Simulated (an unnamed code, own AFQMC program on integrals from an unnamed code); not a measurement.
# CHAlB (doublet): AFQMC on the coupled-cluster ladder, cc-pVDZ

How near does AFQMC come to the top of the ladder for CHAlB (doublet)?


To be run: PBE (unrestricted); r2SCAN (unrestricted); PBE0 (unrestricted); B3LYP (unrestricted); wB97M-V (unrestricted); B2PLYP (unrestricted); CCSD(T) on UHF; CCSDT(Q) on UHF; CCSD(T) on UHF; Phaseless AFQMC, CISD trial on UHF; Phaseless AFQMC, single-determinant trial on UHF; CCSD(T) on ROHF; CCSDT(Q) on ROHF; Phaseless AFQMC, single-determinant trial on ROHF; Free-projection AFQMC, CISD trial on ROHF.

3 further runs of the same task are left out: 3 that didn't finish.

### Step 1. The system

The geometry is a PBE0/def2-TZVP stationary point (not a proven minimum) of the parent state, kept for this charge and spin.

4 atoms, charge 0, spin multiplicity 2.

Atoms are counted from 1 here; the program's logs count them from 0.

Bond lengths: Al1–C2 1.877 Å, Al1–B3 2.270 Å, C2–B3 1.412 Å, C2–H4 1.082 Å. Angles: C2–Al1–B3 38.4°, Al1–C2–B3 86.1°, Al1–C2–H4 134.4°, B3–C2–H4 139.6°, Al1–B3–C2 55.6°.

### Step 2. PBE (unrestricted)

Contents of in.yaml:

```yaml
crystal:
  periodic: [false, false, false]
  atoms:
    - {symbol: Al, position_ang: [0.000000, 0.016173, 0.919434]}
    - {symbol: C, position_ang: [0.000000, 0.565027, -0.875065]}
    - {symbol: B, position_ang: [0.000000, -0.810360, -1.194541]}
    - {symbol: H, position_ang: [0.000000, 1.525932, -1.372524]}
basis:
  gaussian: {orbitals: cc-pVDZ}
magnetization: {spin_polarized: true, initial_magnetization: 1}
hamiltonian: {xc: {name: PBE}}
output: {orbitals: {seedname: orbitals}}
```

On the command line:

```sh
$ dft run in.yaml --threads 1 --pin off --events-out ev --progress --plain --max-ram 1843MiB
```

Standard output:

```text
Functional definition: PBE
  name "PBE"
  cite "Perdew, Burke & Ernzerhof, Phys. Rev. Lett. 77, 3865 (1996) doi:10.1103/PhysRevLett.77.3865"
  parent pbe
  parameter kappa = 0.804
  parameter beta = 0.06672455060314922
  exchange = pbe_x(kappa = kappa, mu = beta*pi^2/3)
  correlation = pbe_c(beta = beta)
645 factors; their error is unknown
mean field evaluation 1: about -8301.6210 eV, gradient 4.8e1 eV
mean field evaluation 2: about -8191.4415 eV, gradient 1.0e2 eV
mean field evaluation 4: about -8300.5675 eV, gradient 3.5e1 eV
mean field evaluation 8: about -8316.0360 eV, gradient 3.2e-1 eV
mean field evaluation 16: about -8316.0042 eV, gradient 1.4e-3 eV
mean field evaluation 32: about -8315.9851 eV, gradient 5.1e-1 eV
mean field -8316.00424287 eV, -305.6075191355 hartree, gradient 5.9e-5 eV, S^2 0.769012; 2 other end points of the search recorded, 0 dependent functions left out
reference -8316.00427264 eV, -305.6075202295 hartree; 13, 12 occupied and 38, 39 virtual orbitals, 645 factors
Total energy: -8316.00427264 eV, -305.6075202295 hartree
```

Wall time 1.4 s (1 thread of Arm Neoverse V2, shared host); peak memory 0.33 GiB.

From the report: ⟨S²⟩ of the determinant 0.769 (pure doublet: 0.75).

### Step 3. r2SCAN (unrestricted)

in.yaml, as its differences from that of step 2:

```diff
@@ -10,3 +10,2 @@
 magnetization: {spin_polarized: true, initial_magnetization: 1}
-hamiltonian: {xc: {name: PBE}}
-output: {orbitals: {seedname: orbitals}}
+hamiltonian: {xc: {name: r2SCAN}}
```

Same command.

Standard output:

```text
Functional definition: r2SCAN
  name "r2SCAN"
  cite "Furness, Kaplan, Ning, Perdew & Sun, J. Phys. Chem. Lett. 11, 8208 (2020) doi:10.1021/acs.jpclett.0c02405"
  cite "Furness, Kaplan, Ning, Perdew & Sun, J. Phys. Chem. Lett. 11, 9248 (2020) doi:10.1021/acs.jpclett.0c03077"
  parent r2scan
  parameter k0 = 0.174
  parameter k1 = 0.065
  parameter a1 = 4.9479
  exchange = r2scan_x(k0 = k0, k1 = k1, a1 = a1)
  correlation = r2scan_c
645 factors; their error is unknown
mean field evaluation 1: about -8308.5382 eV, gradient 4.3e1 eV
mean field evaluation 2: about -8224.2882 eV, gradient 9.4e1 eV
mean field evaluation 4: about -8309.3241 eV, gradient 3.1e1 eV
mean field evaluation 8: about -8320.3476 eV, gradient 7.0e-1 eV
mean field evaluation 16: about -8320.3308 eV, gradient 4.1e-2 eV
mean field evaluation 32: about -8318.6646 eV, gradient 3.3e0 eV
mean field -8320.33089491 eV, -305.7665206651 hartree, gradient 2.9e-5 eV, S^2 0.833028; 2 other end points of the search recorded, 0 dependent functions left out
reference -8320.33090660 eV, -305.7665210947 hartree; 13, 12 occupied and 38, 39 virtual orbitals, 645 factors
Total energy: -8320.33090660 eV, -305.7665210947 hartree
```

Wall time 4.1 s (1 thread of Arm Neoverse V2, shared host); peak memory 0.33 GiB.

From the report: ⟨S²⟩ of the determinant 0.833 (pure doublet: 0.75).

### Step 4. PBE0 (unrestricted)

in.yaml, as its differences from that of step 3:

```diff
@@ -10,2 +10,3 @@
 magnetization: {spin_polarized: true, initial_magnetization: 1}
-hamiltonian: {xc: {name: r2SCAN}}
+hamiltonian: {xc: {name: PBE0}}
+output: {orbitals: {seedname: orbitals}}
```

Launched as before.

Standard output, cut to the lines that bear on the results:

```text
Functional definition: PBE0
  name "PBE0"
  cite "Adamo & Barone, J. Chem. Phys. 110, 6158 (1999) doi:10.1063/1.478522"
  cite "Perdew, Burke & Ernzerhof, Phys. Rev. Lett. 77, 3865 (1996) doi:10.1103/PhysRevLett.77.3865"
  parent pbe
[...]
491 factors; integrals over basis functions are off by at most 1.3e-3 eV
[...]
mean field -8316.71498193 eV, -305.6336383142 hartree, gradient 4.7e-5 eV, S^2 0.807988; 4 other end points of the search recorded, 0 dependent functions left out
reference -8316.71500466 eV, -305.6336391492 hartree; 13, 12 occupied and 38, 39 virtual orbitals, 491 factors
Total energy: -8316.71500466 eV, -305.6336391492 hartree
```

Wall time 2.5 s (1 thread of Arm Neoverse V2, shared host); peak memory 0.33 GiB.

From the report: ⟨S²⟩ of the determinant 0.808 (pure doublet: 0.75).

### Step 5. B3LYP (unrestricted)

in.yaml, as its differences from that of step 4:

```diff
@@ -10,3 +10,2 @@
 magnetization: {spin_polarized: true, initial_magnetization: 1}
-hamiltonian: {xc: {name: PBE0}}
-output: {orbitals: {seedname: orbitals}}
+hamiltonian: {xc: {name: B3LYP}}
```

The command is unchanged.

Standard output, cut to the lines that bear on the results:

```text
Functional definition: B3LYP
  name "B3LYP"
  cite "Stephens, Devlin, Chabalowski & Frisch, J. Phys. Chem. 98, 11623 (1994) doi:10.1021/j100096a001"
  cite "Becke, Phys. Rev. A 38, 3098 (1988) doi:10.1103/PhysRevA.38.3098"
  cite "Lee, Yang & Parr, Phys. Rev. B 37, 785 (1988) doi:10.1103/PhysRevB.37.785"
  cite "Vosko, Wilk & Nusair, Can. J. Phys. 58, 1200 (1980) doi:10.1139/p80-159"
[...]
491 factors; integrals over basis functions are off by at most 1.3e-3 eV
[...]
mean field -8322.78688884 eV, -305.8567767774 hartree, gradient 2.3e-5 eV, S^2 0.775536; 2 other end points of the search recorded, 0 dependent functions left out
reference -8322.78708139 eV, -305.8567838534 hartree; 13, 12 occupied and 38, 39 virtual orbitals, 491 factors
Total energy: -8322.78708139 eV, -305.8567838534 hartree
```

Wall time 2.1 s (1 thread of Arm Neoverse V2, shared host); peak memory 0.33 GiB.

From the report: ⟨S²⟩ of the determinant 0.776 (pure doublet: 0.75).

### Step 6. wB97M-V (unrestricted)

in.yaml, as its differences from that of step 5:

```diff
@@ -10,2 +10,3 @@
 magnetization: {spin_polarized: true, initial_magnetization: 1}
-hamiltonian: {xc: {name: B3LYP}}
+hamiltonian: {xc: {name: wB97M-V}}
+output: {orbitals: {seedname: orbitals}}
```

The command is unchanged.

Standard output, cut to the lines that bear on the results:

```text
Functional definition: wB97M-V
  name "wB97M-V"
  cite "Mardirossian & Head-Gordon, J. Chem. Phys. 144, 214110 (2016) doi:10.1063/1.4952647"
  cite "Becke, J. Chem. Phys. 107, 8554 (1997) doi:10.1063/1.475007"
  cite "Vydrov & Van Voorhis, J. Chem. Phys. 133, 244103 (2010) doi:10.1063/1.3521275"
  # Of w^i u^j: cxij and so on, Table III.
[...]
  gx(w, u) = 1 - cx + cx01*u + cx10*w
  gss(w, u) = css00 + css04*u^4 + css10*w + css20*w^2 + css43*w^4*u^3
  gos(w, u) = cos00 + cos10*w + (cos20 + cos21*u)*w^2 + (cos60 + cos61*u)*w^6
[...]
      + integral(e_c_pw_mod_opposite_spin*gos(b97_w_opposite, b97_u_opposite)) + vv10(b, c)
491 factors; integrals over basis functions are off by at most 1.3e-3 eV
171 factors; integrals over basis functions are off by at most 8.0e-6 eV
[...]
mean field -8321.00037580 eV, -305.7911236339 hartree, gradient 6.5e-5 eV, S^2 0.771695; 2 other end points of the search recorded, 0 dependent functions left out
reference -8321.00041047 eV, -305.7911249082 hartree; 13, 12 occupied and 38, 39 virtual orbitals, 491 factors
Total energy: -8321.00041047 eV, -305.7911249082 hartree
```

Run time: 9 s. Hardware: 1 thread of Arm Neoverse V2, shared host; peak memory 0.33 GiB.

From the report: ⟨S²⟩ of the determinant 0.772 (pure doublet: 0.75).

### Step 7. B2PLYP (unrestricted)

in.yaml, as its differences from that of step 6:

```diff
@@ -10,3 +10,3 @@
 magnetization: {spin_polarized: true, initial_magnetization: 1}
-hamiltonian: {xc: {name: wB97M-V}}
-output: {orbitals: {seedname: orbitals}}
+hamiltonian: {xc: {name: B2PLYP}}
+correlation: {electrons: outside_noble_gas}
```

Launched as before.

Standard output, cut to the lines that bear on the results:

```text
Functional definition: B2PLYP
  name "B2PLYP"
  cite "Grimme, J. Chem. Phys. 124, 034108 (2006) doi:10.1063/1.2148954"
  cite "Becke, Phys. Rev. A 38, 3098 (1988) doi:10.1103/PhysRevA.38.3098"
  cite "Lee, Yang & Parr, Phys. Rev. B 37, 785 (1988) doi:10.1103/PhysRevB.37.785"
[...]
491 factors; integrals over basis functions are off by at most 1.3e-3 eV
[...]
mean field -8314.56960170 eV, -305.5547970449 hartree, gradient 6.1e-6 eV, S^2 0.858561; 7 other end points of the search recorded, 0 dependent functions left out
7 core orbitals not correlated: weight in the atoms' cores, before any rotation towards them, 1.000 or more for the frozen orbitals, at most 0.000 for the correlated occupied ones
reference -8314.56972539 eV, -305.5548015902 hartree; 6, 5 occupied and 38, 39 virtual orbitals, 491 factors
second order -8.76646642 eV of doubles, -0.00000000 eV of singles
Total energy: -8316.93667132 eV, -305.6417852489 hartree
```

Wall time 4 s (1 thread of Arm Neoverse V2, shared host); peak memory 0.33 GiB.

From the report: ⟨S²⟩ of the determinant 0.859 (pure doublet: 0.75).

### Step 8. CCSD(T) on UHF

in.yaml, as its differences from that of step 7:

```diff
@@ -10,3 +10,2 @@
 magnetization: {spin_polarized: true, initial_magnetization: 1}
-hamiltonian: {xc: {name: B2PLYP}}
-correlation: {electrons: outside_noble_gas}
+correlation: {method: ccsd_t, electrons: outside_noble_gas, hamiltonian_folder: ham}
```

The command is unchanged.

Standard output, cut to the lines that bear on the results:

```text
Functional definition: HF
  name "HF"
  cite "Fock, Z. Phys. 61, 126 (1930) doi:10.1007/BF01340294"
  parent pbe
[...]
491 factors; integrals over basis functions are off by at most 1.3e-3 eV
[...]
mean field -8297.06648427 eV, -304.9115693434 hartree, gradient 2.8e-6 eV, S^2 1.242478; 24 other end points of the search recorded, 0 dependent functions left out
determinant -8297.06648427 eV, -304.9115693434 hartree, with singles and doubles -8304.25767550 eV, -305.1758407466 hartree
determinant -8296.75193139 eV, -304.9000097380 hartree, with singles and doubles -8304.12619132 eV, -305.1710087919 hartree
determinant -8296.70520135 eV, -304.8982924408 hartree, with singles and doubles -8304.28239883 eV, -305.1767493120 hartree
determinant -8296.03751435 eV, -304.8737553961 hartree, with singles and doubles -8302.76872084 eV, -305.1211226720 hartree
[...]
determinant -8293.98794486 eV, -304.7984351065 hartree, with singles and doubles -8300.95801955 eV, -305.0545806269 hartree
determinant -8297.06648427 eV, -304.9115693434 hartree, with singles and doubles -8304.30419612 eV, -305.1775503477 hartree
determinant -8296.75193139 eV, -304.9000097380 hartree, with singles and doubles -8304.20807895 eV, -305.1740181069 hartree
determinant -8296.70520135 eV, -304.8982924408 hartree, with singles and doubles -8304.30133181 eV, -305.1774450863 hartree
7 core orbitals not correlated: weight in the atoms' cores, before any rotation towards them, 1.000 or more for the frozen orbitals, at most 0.000 for the correlated occupied ones
reference -8297.06648427 eV, -304.9115693434 hartree; 6, 5 occupied and 38, 39 virtual orbitals, 491 factors
second order -6.23647380 eV of doubles, -0.00000000 eV of singles
cycle   1  -7.23771163 eV  change    2.1e-7 eV  update   5.6e-6
perturbative correction -0.44249630 eV, -0.0162614392 hartree
Total energy: -8304.74669221 eV, -305.1938117793 hartree
```

Wall time 14 s (1 thread of Arm Neoverse V2, shared host); peak memory 0.33 GiB.

From the report: ⟨S²⟩ of the determinant 1.242 (pure doublet: 0.75); correlation -7.6802 eV; T1 0.078; largest double amplitude 0.08.

This run also writes the integrals to the folder ham.

### Step 9. CCSDT(Q) on UHF

in.yaml, as its differences from that of step 8:

```diff
@@ -10,2 +10,2 @@
 magnetization: {spin_polarized: true, initial_magnetization: 1}
-correlation: {method: ccsd_t, electrons: outside_noble_gas, hamiltonian_folder: ham}
+correlation: {method: ccsdt_q, electrons: outside_noble_gas}
```

Same command.

Standard output, cut to the lines that bear on the results:

```text
Functional definition: HF
  name "HF"
  cite "Fock, Z. Phys. 61, 126 (1930) doi:10.1007/BF01340294"
  parent pbe
[...]
970 factors; integrals over basis functions are off by at most 2.0e-7 eV
[...]
mean field -8297.06654443 eV, -304.9115715540 hartree, gradient 2.8e-6 eV, S^2 1.242480; 24 other end points of the search recorded, 0 dependent functions left out
determinant -8297.06654443 eV, -304.9115715540 hartree, with singles and doubles -8304.25773557 eV, -305.1758429540 hartree
determinant -8296.75199080 eV, -304.9000119213 hartree, with singles and doubles -8304.12624676 eV, -305.1710108297 hartree
determinant -8296.70525955 eV, -304.8982945796 hartree, with singles and doubles -8304.28245636 eV, -305.1767514266 hartree
determinant -8296.03757702 eV, -304.8737576991 hartree, with singles and doubles -8302.76877896 eV, -305.1211248081 hartree
[...]
determinant -8297.06654443 eV, -304.9115715540 hartree, with singles and doubles -8304.30425508 eV, -305.1775525148 hartree
determinant -8296.75199080 eV, -304.9000119213 hartree, with singles and doubles -8304.20813511 eV, -305.1740201708 hartree
determinant -8296.70525955 eV, -304.8982945796 hartree, with singles and doubles -8304.30139020 eV, -305.1774472320 hartree
7 core orbitals not correlated: weight in the atoms' cores, before any rotation towards them, 1.000 or more for the frozen orbitals, at most 0.000 for the correlated occupied ones
reference -8297.06654443 eV, -304.9115715540 hartree; 6, 5 occupied and 38, 39 virtual orbitals, 970 factors
second order -6.23649071 eV of doubles, -0.00000000 eV of singles
cycle   1  -6.56775932 eV  change   -3.3e-1 eV  update   1.2e-1
[...]
cycle  31  -7.76102025 eV  change    6.0e-7 eV  update   6.0e-7
perturbative correction -0.05657253 eV, -0.0020790021 hartree
Total energy: -8304.88413721 eV, -305.1988627898 hartree
```

Wall time 58 s (1 thread of Arm Neoverse V2, shared host); peak memory 0.46 GiB.

From the report: ⟨S²⟩ of the determinant 1.242 (pure doublet: 0.75); correlation -7.8176 eV; T1 0.096; largest double amplitude 0.12.

### Step 10. CCSD(T) on UHF

in.yaml, as its differences from that of step 9:

```diff
@@ -8,4 +8,4 @@
 basis:
-  gaussian: {orbitals: cc-pVDZ}
+  gaussian: {orbitals: def2-TZVPP}
 magnetization: {spin_polarized: true, initial_magnetization: 1}
-correlation: {method: ccsdt_q, electrons: outside_noble_gas}
+correlation: {method: ccsd_t, electrons: outside_noble_gas}
```

The command is unchanged.

Standard output, cut to the lines that bear on the results:

```text
Functional definition: HF
  name "HF"
  cite "Fock, Z. Phys. 61, 126 (1930) doi:10.1007/BF01340294"
  parent pbe
[...]
721 factors; integrals over basis functions are off by at most 1.0e-3 eV
[...]
mean field -8297.70679685 eV, -304.9351003965 hartree, gradient 3.6e-6 eV, S^2 1.244552; 24 other end points of the search recorded, 0 dependent functions left out
determinant -8297.70679685 eV, -304.9351003965 hartree, with singles and doubles -8306.12977556 eV, -305.2446391550 hartree
determinant -8297.41333050 eV, -304.9243157070 hartree, with singles and doubles -8306.03346164 eV, -305.2410996835 hartree
determinant -8297.36053488 eV, -304.9223755040 hartree, with singles and doubles -8306.20900091 eV, -305.2475506328 hartree
determinant -8296.69788936 eV, -304.8980237303 hartree, with singles and doubles -8304.62631112 eV, -305.1893878557 hartree
[...]
determinant -8294.61955194 eV, -304.8216462388 hartree, with singles and doubles -8302.80433542 eV, -305.1224314838 hartree
determinant -8297.70679685 eV, -304.9351003965 hartree, with singles and doubles -8306.09256877 eV, -305.2432718304 hartree
determinant -8297.41333050 eV, -304.9243157070 hartree, with singles and doubles -8306.00262111 eV, -305.2399663149 hartree
determinant -8297.36053488 eV, -304.9223755040 hartree, with singles and doubles -8306.09586827 eV, -305.2433930851 hartree
7 core orbitals not correlated: weight in the atoms' cores, before any rotation towards them, 1.000 or more for the frozen orbitals, at most 0.000 for the correlated occupied ones
reference -8297.36053488 eV, -304.9223755040 hartree; 6, 5 occupied and 105, 106 virtual orbitals, 721 factors
second order -8.00445898 eV of doubles, -0.00000000 eV of singles
cycle   1  -8.73533605 eV  change   -2.7e-6 eV  update   3.7e-6
perturbative correction -0.61937368 eV, -0.0227615630 hartree
Total energy: -8306.71524462 eV, -305.2661547458 hartree
```

It took 87 s on 1 thread of Arm Neoverse V2, shared host; peak memory 0.96 GiB.

From the report: ⟨S²⟩ of the determinant 0.901 (pure doublet: 0.75); correlation -9.3547 eV; T1 0.057; largest double amplitude 0.08.

### Step 11. Phaseless AFQMC, CISD trial on UHF

It reads the integrals that the CCSD(T) run on this determinant wrote.

On the command line:

```sh
$ afqmc ham --method phaseless --trial cisd --walkers 60 --populations 1 --least-time 40 --time-step 0.005 --steps-per-block 50 --equilibration-blocks 28 --max-blocks 300 --target-error 0.0004 --factor-cut 1e-05 --start spin_pure --seed 8821 --release-times 0.24,0.51,0.99,1.62,2.4 --release-step 0.03 --release-every 4 --taylor-order 6
```

Standard output:

```text
orbitals 44  electrons 6 5  factors 357 of 491
reference energy -304.91156934 Eh
CCSD correlation -0.26598074 Eh in 22 cycles, weight of the determinant in the CISD state 0.7297
energy of the start -305.144664 Eh
 block  time / (1/Eh)  mean weight  energy / Eh
     1     0.250  1.0009  -305.155940
     2     0.500  1.0022  -305.172071
     3     0.750  0.9994  -305.176501
     4     1.000  0.9991  -305.175495
     5     1.250  0.9982  -305.183819
     6     1.500  1.0028  -305.193268
     7     1.750  1.0009  -305.198999
     8     2.000  0.9998  -305.197378
     9     2.250  1.0003  -305.195165
    10     2.500  0.9985  -305.198676
    17     4.250  0.9980  -305.183259
    25     6.250  1.0008  -305.188961
    33     8.250  0.9995  -305.187029
    41    10.250  0.9977  -305.182558
    49    12.250  1.0002  -305.200587
    57    14.250  1.0000  -305.211599
    65    16.250  1.0022  -305.190389
    73    18.250  1.0007  -305.201305
    81    20.250  1.0024  -305.191763
    89    22.250  0.9987  -305.206761
    97    24.250  0.9997  -305.187475
   105    26.250  0.9998  -305.194561
   113    28.250  1.0004  -305.188960
   121    30.250  1.0005  -305.201381
   129    32.250  0.9999  -305.192410
   137    34.250  1.0003  -305.198474
   145    36.250  0.9998  -305.182229
   153    38.250  1.0011  -305.196349
   161    40.250  0.9996  -305.193048
   169    42.250  0.9984  -305.182961
   177    44.250  0.9992  -305.196476
   185    46.250  0.9992  -305.182511
   193    48.250  0.9992  -305.192513
   201    50.250  0.9999  -305.193963
   209    52.250  0.9998  -305.192240
   217    54.250  0.9993  -305.196899
   225    56.250  1.0013  -305.190512
   233    58.250  1.0019  -305.211020
   241    60.250  0.9995  -305.205576
   249    62.250  0.9985  -305.191997
   257    64.250  1.0017  -305.195298
   265    66.250  0.9982  -305.191352
   273    68.250  0.9988  -305.189376
   281    70.250  1.0003  -305.200533
   289    72.250  0.9981  -305.218928
   297    74.250  0.9993  -305.210150
   305    76.250  0.9993  -305.220372
   313    78.250  0.9994  -305.194108
   321    80.250  0.9966  -305.182053
blocks merged  error / Eh  count
     1  0.000558  300
     2  0.000688  150
     4  0.000802  75
     8  0.000873  37
    16  0.001071  18
    32  0.001351  9
released: time / (1/Eh)  energy / Eh  error  mean overlap
  0.24  -305.196603  0.001154  0.9922
  0.51  -305.196647  0.001029  0.9954
  0.99  -305.198808  0.001072  0.9984
  1.62  -305.199248  0.001625  1.0004
  2.40  -305.198187  0.001990  1.0059
energy -305.194898 +/- 0.001071 Eh
```

Energy -8304.7762 ± 0.0291 eV. Caveats: constraint bias not in the error; error above the target. The error still grows with block length (0.0238 to 0.0368 eV), so the bar may be too small.

(Part 1 of 2 ends here.)
